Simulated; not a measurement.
# CHB (triplet): wave-function methods side by side at distance B1–C2 = 1.189 Å, cc-pVDZ, part 2 of 2

Gaussian basis; cc-pVDZ, core rule «outside noble gas», up to 2 orbitals frozen. The steps go on from the part before.

**9. CASSCF and MRCISD+Q, 4 electrons in 4 orbitals**

Input file in.yaml:

```yaml
crystal:
  periodic: [false, false, false]
  atoms:
    - {symbol: B, position_ang: [0.000000, 0.000000, 1.149601]}
    - {symbol: C, position_ang: [0.000000, 0.000000, -0.039399]}
    - {symbol: H, position_ang: [0.000000, 0.000000, -1.110201]}
basis:
  gaussian: {orbitals: cc-pVDZ}
magnetization: {spin_polarized: false, initial_magnetization: 2}
correlation: {method: fic_mrcisd_q, electrons: outside_noble_gas, active_space: {window: {electrons: 4, orbitals: 4}}}
```

Command:

```sh
dft run in.yaml --threads 1 --pin off --events-out ev --progress --plain --max-ram 2393MiB
```

The program printed, cut to the lines that bear on the results:

```text
Functional definition: HF
  name "HF"
  cite "Fock, Z. Phys. 61, 126 (1930) doi:10.1007/BF01340294"
  parent pbe
[...]
310 factors; integrals over basis functions are off by at most 1.2e-3 eV
[...]
mean field -1712.06275721 eV, -62.9171458498 hartree, gradient 2.7e-6 eV, S^2 2.000000; 5 other end points of the search recorded, 0 dependent functions left out
reference -1712.06275721 eV, -62.9171458498 hartree; 7, 5 occupied and 26, 28 virtual orbitals, 310 factors
state -1712.56529379 eV, -62.9356137282 hartree
contracted CI cycle   1: correlation 0.00000000 eV, 0.0000000000 hartree, residual 1.72e1 eV
contracted CI cycle   2: correlation -3.93481346 eV, -0.1446017274 hartree, residual 2.65e0 eV
contracted CI cycle   3: correlation -4.04827036 eV, -0.1487711917 hartree, residual 6.28e-1 eV
contracted CI cycle   4: correlation -4.05543461 eV, -0.1490344732 hartree, residual 1.65e-1 eV
[...]
contracted CI cycle   2: correlation -3.94873243 eV, -0.1451132402 hartree, residual 2.98e0 eV
contracted CI cycle   3: correlation -4.08619600 eV, -0.1501649334 hartree, residual 8.02e-1 eV
contracted CI cycle   4: correlation -4.09741951 eV, -0.1505773897 hartree, residual 2.22e-1 eV
contracted CI cycle   5: correlation -4.09833948 eV, -0.1506111979 hartree, residual 6.49e-2 eV
contracted CI cycle   6: correlation -4.09841550 eV, -0.1506139917 hartree, residual 1.84e-2 eV
contracted CI cycle   7: correlation -4.09842164 eV, -0.1506142172 hartree, residual 5.71e-3 eV
contracted CI cycle   8: correlation -4.09842225 eV, -0.1506142397 hartree, residual 2.07e-3 eV
contracted CI cycle   9: correlation -4.09842233 eV, -0.1506142425 hartree, residual 7.19e-4 eV
state -1712.48087949 eV, -62.9325115600 hartree; corrected -1716.88621754 eV, -63.0944047474 hartree
state -1712.56529379 eV, -62.9356137282 hartree; corrected -1716.89787069 eV, -63.0948329927 hartree
Total energy: -1716.89787069 eV, -63.0948329927 hartree
```

Run time: 0.96 s. Hardware: 1 thread of Arm Neoverse V2, shared host.

From the report: 10 determinants; active occupations 1.95, 1.00, 1.00, 0.05.

**10. CASSCF and NEVPT2, 4 electrons in 4 orbitals**

Edit in.yaml of step 9 so:

```diff
@@ -9,2 +9,2 @@
 magnetization: {spin_polarized: false, initial_magnetization: 2}
-correlation: {method: fic_mrcisd_q, electrons: outside_noble_gas, active_space: {window: {electrons: 4, orbitals: 4}}}
+correlation: {method: sc_nevpt2, electrons: outside_noble_gas, active_space: {window: {electrons: 4, orbitals: 4}}}
```

Launched as before.

The program printed, cut to the lines that bear on the results:

```text
Functional definition: HF
  name "HF"
  cite "Fock, Z. Phys. 61, 126 (1930) doi:10.1007/BF01340294"
  parent pbe
[...]
310 factors; integrals over basis functions are off by at most 1.2e-3 eV
[...]
mean field -1712.06275721 eV, -62.9171458498 hartree, gradient 2.7e-6 eV, S^2 2.000000; 5 other end points of the search recorded, 0 dependent functions left out
reference -1712.06275721 eV, -62.9171458498 hartree; 7, 5 occupied and 26, 28 virtual orbitals, 310 factors
state -1712.56529379 eV, -62.9356137282 hartree
state -1712.56529379 eV, -62.9356137282 hartree; corrected -1716.22042510 eV, -63.0699373265 hartree
state -1712.48087949 eV, -62.9325115600 hartree
state -1712.48087949 eV, -62.9325115600 hartree; corrected -1716.08603097 eV, -63.0649984334 hartree
state -1712.56529379 eV, -62.9356137282 hartree; corrected -1716.22042510 eV, -63.0699373265 hartree
Total energy: -1716.22042510 eV, -63.0699373265 hartree
```

Run time: 0.51 s. Hardware: 1 thread of Arm Neoverse V2, shared host.

From the report: 10 determinants; active occupations 1.95, 1.00, 1.00, 0.05.

**11. CASSCF and MRCISD+Q, 8 electrons in 9 orbitals**

Edit in.yaml of step 10 so:

```diff
@@ -9,2 +9,2 @@
 magnetization: {spin_polarized: false, initial_magnetization: 2}
-correlation: {method: sc_nevpt2, electrons: outside_noble_gas, active_space: {window: {electrons: 4, orbitals: 4}}}
+correlation: {method: fic_mrcisd_q, electrons: outside_noble_gas, active_space: {window: {electrons: 8, orbitals: 9}, shells: [{species: B, l: s, shell: 2}, {species: B, l: p, shell: 2}, {species: C, l: s, shell: 2}, {species: C, l: p, shell: 2}, {species: H, l: s, shell: 1}]}}
```

Same command.

The program printed, cut to the lines that bear on the results:

```text
Functional definition: HF
  name "HF"
  cite "Fock, Z. Phys. 61, 126 (1930) doi:10.1007/BF01340294"
  parent pbe
[...]
573 factors; integrals over basis functions are off by at most 1.8e-7 eV
[...]
mean field -1712.06277911 eV, -62.9171466544 hartree, gradient 2.7e-6 eV, S^2 2.000000; 5 other end points of the search recorded, 0 dependent functions left out
reference -1712.06277911 eV, -62.9171466544 hartree; 7, 5 occupied and 26, 28 virtual orbitals, 573 factors
state -1714.29533310 eV, -62.9991915004 hartree
contracted CI cycle   1: correlation 0.00000000 eV, 0.0000000000 hartree, residual 1.35e1 eV
contracted CI cycle   2: correlation -2.43696761 eV, -0.0895569077 hartree, residual 2.59e0 eV
contracted CI cycle   3: correlation -2.52144539 eV, -0.0926614091 hartree, residual 4.97e-1 eV
contracted CI cycle   4: correlation -2.52468745 eV, -0.0927805524 hartree, residual 1.17e-1 eV
contracted CI cycle   5: correlation -2.52485824 eV, -0.0927868289 hartree, residual 2.74e-2 eV
contracted CI cycle   6: correlation -2.52486729 eV, -0.0927871615 hartree, residual 6.65e-3 eV
contracted CI cycle   7: correlation -2.52486783 eV, -0.0927871815 hartree, residual 1.71e-3 eV
contracted CI cycle   8: correlation -2.52486787 eV, -0.0927871828 hartree, residual 4.13e-4 eV
state -1714.29533310 eV, -62.9991915004 hartree; corrected -1716.92314485 eV, -63.0957618008 hartree
Total energy: -1716.92314485 eV, -63.0957618008 hartree
Checks for a lower state left out: starts, orbital_swaps
```

Run time: 3.4 s. Hardware: 1 thread of Arm Neoverse V2, shared host; peak memory 0.33 GiB.

From the report: 3,960 determinants; active occupations 1.98, 1.98, 1.95, 1.00, 0.99, 0.05, 0.02, 0.02, 0.01.

**12. CASSCF and NEVPT2, 8 electrons in 9 orbitals**

Input file in.yaml:

```yaml
crystal:
  periodic: [false, false, false]
  atoms:
    - {symbol: B, position_ang: [0.000000, 0.000000, 1.149601]}
    - {symbol: C, position_ang: [0.000000, 0.000000, -0.039399]}
    - {symbol: H, position_ang: [0.000000, 0.000000, -1.110201]}
basis:
  gaussian: {orbitals: cc-pVDZ}
magnetization: {spin_polarized: false, initial_magnetization: 2}
correlation: {method: sc_nevpt2, electrons: outside_noble_gas, active_space: {window: {electrons: 8, orbitals: 9}, shells: [{species: B, l: s, shell: 2}, {species: B, l: p, shell: 2}, {species: C, l: s, shell: 2}, {species: C, l: p, shell: 2}, {species: H, l: s, shell: 1}]}}
```

Same command.

The program printed:

```text
Functional definition: HF
  name "HF"
  cite "Fock, Z. Phys. 61, 126 (1930) doi:10.1007/BF01340294"
  parent pbe
  exchange = exact_x
  correlation = 0
573 factors; integrals over basis functions are off by at most 1.8e-7 eV
mean field evaluation 1: about -1710.5077 eV, gradient 1.7e1 eV
mean field evaluation 2: about -1710.5102 eV, gradient 1.7e1 eV
mean field evaluation 4: about -1712.0314 eV, gradient 2.1e0 eV
mean field evaluation 8: about -1712.0628 eV, gradient 1.2e-4 eV
mean field evaluation 16: about -1712.0628 eV, gradient 1.2e-4 eV
mean field evaluation 32: about -1712.0534 eV, gradient 8.8e-1 eV
mean field -1712.06277911 eV, -62.9171466544 hartree, gradient 2.7e-6 eV, S^2 2.000000; 5 other end points of the search recorded, 0 dependent functions left out
reference -1712.06277911 eV, -62.9171466544 hartree; 7, 5 occupied and 26, 28 virtual orbitals, 573 factors
state -1714.29533310 eV, -62.9991915004 hartree
state -1714.29533310 eV, -62.9991915004 hartree; corrected -1716.30428754 eV, -63.0730192142 hartree
Total energy: -1716.30428754 eV, -63.0730192142 hartree
Checks for a lower state left out: starts, orbital_swaps
```

It took 2.3 s on 1 thread of Arm Neoverse V2, shared host.

From the report: 3,960 determinants; active occupations 1.98, 1.98, 1.95, 1.00, 0.99, 0.05, 0.02, 0.02, 0.01.

**13. How many determinants matter**

Natural occupations of the CASSCF valence state about the gap (report; correlated orbitals 1 to 9): 1.984, 1.978, 1.952, 1.000, 0.988, 0.048, 0.021, 0.019, 0.011. The count of effectively unpaired electrons, Σ n²(2 − n)², is 2.02; a single determinant of this spin has 2.

**14. All levels against the top one**

The yardstick is UCCSDT(Q), where the cluster series has nearly closed. Rows without a time come out of other runs: HF, MP2 and CCSD of CCSD(T), CCSDT of CCSDT(Q), CASSCF and MRCISD of the multireference runs.

Differences are taken before rounding.

```tsv
method	energy from the lowest RHF (meV)	from UCCSDT(Q) (meV)	time
RHF	0.0	+4866.8	
UHF	-95.4	+4771.4	
RMP2	-4067.1	+799.7	
UMP2	-4056.3	+810.5	
CISD	-4489.4	+377.4	0.75 s
RCCSD	-4691.1	+175.7	
UCCSD	-4692.8	+174.0	
RCCSD(T)	-4834.1	+32.7	0.57 s
UCCSD(T)	-4834.1	+32.7	0.54 s
BCCD(T)	-4833.3	+33.5	0.69 s
RCCSDT	-4857.3	+9.5	
UCCSDT	-4857.8	+9.0	
RCCSDT(Q)	-4866.2	+0.6	4.8 s
UCCSDT(Q)	-4866.8	0	4.2 s
CASSCF pair	-502.5	+4364.2	
NEVPT2 pair	-4157.7	+709.1	0.51 s
MRCISD pair	-4558.6	+308.2	
MRCISD+Q pair	-4835.1	+31.6	0.96 s
CASSCF valence	-2232.6	+2634.2	
NEVPT2 valence	-4241.5	+625.2	2.3 s
MRCISD valence	-4757.4	+109.3	
MRCISD+Q valence	-4860.4	+6.4	3.4 s
```

Among the levels timed on like hardware and quicker than the yardstick, those that no quicker one beats, quickest first: NEVPT2 pair (0.51 s, +709.1 meV); UCCSD(T) (0.54 s, +32.7 meV); RCCSD(T) (0.57 s, +32.7 meV); MRCISD+Q pair (0.96 s, +31.6 meV); MRCISD+Q valence (3.4 s, +6.4 meV). Runs this short are mostly start-up, so their order is noise.

**15. Summary of results**

What follows sums up all 2 parts.

| quantity | value |
| --- | --- |
| UCCSDT(Q) below the RHF energy | -4.8668 eV |
| RMP2 from UCCSDT(Q) | +799.7 meV |
| UMP2 from UCCSDT(Q) | +810.5 meV |
| RCCSD from UCCSDT(Q) | +175.7 meV |
| RCCSD(T) from UCCSDT(Q) | +32.7 meV |
| UCCSD(T) from UCCSDT(Q) | +32.7 meV |
| RCCSDT(Q) from UCCSDT(Q) | +0.6 meV |
| NEVPT2 pair from UCCSDT(Q) | +709.1 meV |
| MRCISD+Q pair from UCCSDT(Q) | +31.6 meV |
| NEVPT2 valence from UCCSDT(Q) | +625.2 meV |
| levels within 1 kcal/mol (43 meV) | RCCSD(T), UCCSD(T), BCCD(T), RCCSDT, UCCSDT, RCCSDT(Q), MRCISD+Q pair, MRCISD+Q valence |
| T1 diagnostic | 0.018 |
| effectively unpaired electrons | 2.02 |

In words: RCCSD(T) misses by +32.7 meV, 0.7 % of the correlation energy. One determinant dominates. Of the multireference levels listed MRCISD+Q valence comes nearest in total energy (+6.4 meV), which doesn't show that its space is the better one. These misses are within one basis, not against nature; the frozen cores of restricted and unrestricted runs differ, which can shift their rows.
